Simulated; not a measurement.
# AlHO (singlet): inputs that go wrong at distance Al1–H3 = 3.390 Å

3 inputs are run for AlHO (singlet) as typed; the log has to tell whether the result can be used and what must change.

Computed with an electronic-structure code, Gaussian basis. Level: the settings change from run to run.

24 further runs of the same task are left out: 6 for a known fault of the program, 2 for a mislabelled method, 9 that didn't finish, 7 set aside as unsound or not needed.

## (1) The geometry

The geometry derives from a PBE0/def2-TZVP stationary point (not a proven minimum). One bond is set to the value named and the two fragments are kept rigid.

3 atoms, charge 0, spin multiplicity 1.

Atoms are counted from 1 here; the program's logs count them from 0.

Bond lengths: Al1–O2 1.594 Å.

## (2) Try 1

Contents of in.yaml:

```yaml
crystal:
  periodic: [false, false, false]
  atoms:
    - {symbol: Al, position_ang: [0.000000, 0.000000, -0.598751]}
    - {symbol: O, position_ang: [0.000000, 0.000000, -2.192499]}
    - {symbol: H, position_ang: [0.000000, 0.000000, 2.791249]}
basis:
  gaussian: {orbitals: cc-pVDZ}
correlation: {method: fic_mrcisd_q, electrons: outside_noble_gas, active_space: {window: {electrons: 2, orbitals: 2}, states: [{multiplicity: 1, irrep: E1u, weights: [1]}]}}
scf: {omitted_lower_state_checks: [cluster_reference]}
```

The run is started by

```
$ dft run in.yaml --threads 1 --pin off --events-out ev --progress --plain --max-ram 2393MiB
```

Output:

```text
Functional definition: HF
  name "HF"
  cite "Fock, Z. Phys. 61, 126 (1930) doi:10.1007/BF01340294"
  parent pbe
  exchange = exact_x
  correlation = 0
these checks for a lower state are left out or cut short: cluster_reference
625 factors; integrals over basis functions are off by at most 1.3e-7 eV
mean field evaluation 1: about -8619.8886 eV, gradient 5.6e1 eV
mean field evaluation 2: about -8619.8927 eV, gradient 5.6e1 eV
mean field evaluation 4: about -8629.0859 eV, gradient 8.3e0 eV
mean field evaluation 8: about -8629.5341 eV, gradient 4.0e-1 eV
mean field evaluation 16: about -8625.7733 eV, gradient 6.0e0 eV
mean field -8629.53656078 eV, -317.1296192987 hartree, gradient 2.1e-6 eV, S^2 0.000000; 1 other end points of the search recorded, 0 dependent functions left out; unrestricted orbitals would lower it
reference -8629.53656078 eV, -317.1296192987 hartree; 11, 11 occupied and 26, 26 virtual orbitals, 625 factors
Error: the irrep E1u is not accepted for these orbitals, which take A1, B1, B2, A2, or 1 to 4
```

Run time: 0.33 s. Hardware: 1 thread of Arm Neoverse V1, shared host.

**Diagnosis.** The run stopped with an error. The symmetry label isn't in the molecule's group. To mend it, name an irrep that the log lists.

## (3) Try 2

Contents of in.yaml:

```yaml
crystal:
  periodic: [false, false, false]
  atoms:
    - {symbol: Al, position_ang: [0.000000, 0.000000, -0.598751]}
    - {symbol: O, position_ang: [0.000000, 0.000000, -2.192499]}
    - {symbol: H, position_ang: [0.000000, 0.000000, 2.791249]}
basis:
  gaussian: {orbitals: def2-mTZVP}
magnetization: {spin_polarized: false}
correlation: {method: caspt2, electrons: outside_noble_gas}
```

Same command.

Output:

```text
Error: YAML parse error: error: line 10 column 23: unknown variant `caspt2`, expected one of mp2, rpa, ccsd, ccsd_t, bccd, bccd_t, ccsdt, ccsdt_q, ccsdt_q_b, ccsdtq, fci, sc_nevpt2, fic_nevpt4_sd, fic_mrcisd_q, fic_mrcisd_q_relaxed
  --> <input>:10:23
   |
 8 |   gaussian: {orbitals: def2-mTZVP}
 9 | magnetization: {spin_polarized: false}
10 | correlation: {method: caspt2, electrons: outside_noble_gas}
   |                       ^ unknown variant `caspt2`, expected one of mp2, rpa, ccsd, ccsd_t, bccd, bccd_t, ccsdt, ccsdt_q, ccsdt_q_b, ccsdtq, fci, sc_nevpt2, fic_nevpt4_sd, fic_mrcisd_q, fic_mrcisd_q_relaxed
```

Run time: 0.03 s. Hardware: 1 thread of Arm Neoverse V1, shared host.

**Diagnosis.** The run was refused. The method's name isn't one that the program knows. Cure: name one from the list in the message.

## (4) Try 3

Contents of in.yaml:

```yaml
crystal:
  periodic: [false, false, false]
  atoms:
    - {symbol: Al, position_ang: [0.000000, 0.000000, -0.598751]}
    - {symbol: O, position_ang: [0.000000, 0.000000, -2.192499]}
    - {symbol: H, position_ang: [0.000000, 0.000000, 2.791249]}
basis:
  gaussian: {orbitals: 6-31G, point_charges: [{charge: 1.00, position_ang: [3.829, -0.696, -0.784]}]}
magnetization: {spin_polarized: true, initial_magnetization: 0}
correlation: {method: ccsdt, electrons: outside_noble_gas}
multiplicity: 3
```

The command is unchanged.

Output:

```text
Error: YAML parse error: error: line 11 column 1: unknown field `multiplicity`, expected one of crystal, accuracy, basis, kpoints, hamiltonian, magnetization, projection, total_charge, correlation, batch, efield, external_charges, scf, relax, neb, saddle, md, ramp, phonons, dielectric, real_time, elastic, magnetic_configurations, gw, evaluate, workflow, output, checkpoint, execution
  --> <input>:11:1
   |
 9 | magnetization: {spin_polarized: true, initial_magnetization: 0}
10 | correlation: {method: ccsdt, electrons: outside_noble_gas}
11 | multiplicity: 3
   | ^ unknown field `multiplicity`, expected one of crystal, accuracy, basis, kpoints, hamiltonian, magnetization, projection, total_charge, correlation, batch, efield, external_charges, scf, relax, neb, saddle, md, ramp, phonons, dielectric, real_time, elastic, magnetic_configurations, gw, evaluate, workflow, output, checkpoint, execution
```

It took 0.03 s on 1 thread of Arm Neoverse V1, shared host.

Diagnosis: The run was refused. The input holds a key that the program doesn't read here. To mend it, remove it or spell it as the reference does.

## (5) Summary

```csv
try,level,ended,cause,time
1,"MRCISD+Q(2,2)/cc-pVDZ",stopped by an error,the symmetry label isn't in the molecule's group,0.33 s
2,'caspt2'/def2-mTZVP,refused,the method's name isn't one that the program knows,0.03 s
3,CCSDT on UHF/6-31G,refused,the input holds a key that the program doesn't read here,0.03 s
```

1 stopped by an error, 2 refused.
